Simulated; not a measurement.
According to plane-wave PAW PBE, In in the body-centred tetragonal structure (I4/mmm) relaxes to a = 3.453 Å, c = 4.604 Å. In has 12 nearest neighbours from 3.36 Å (cuboctahedral).

Electronic character: metallic (no gap).

Measured, for comparison: V (Å³/atom) 25.70 [static lattice; 0 K; as given in K. Lejaeghere, V. Van Speybroeck, G. Van Oost et al., Critical reviews in solid state and materials sciences (2013), arXiv:1204.2733] against 27.44. The calculation is for a static lattice.

Its axis ratio c/a = 1.33 departs by over 6 % from that of the usual cell of this phase: another minimum, or an error of the functional. The PBE relaxation kept the symmetry of its start; whether a distortion lowers the energy is not shown. Axis ratios of metals converge slowly with the k-mesh, so a and c are less sure than the volume. Spin–orbit coupling is left out wherever it is not named.

Potentials: the earlier of the program's two PAW sets.
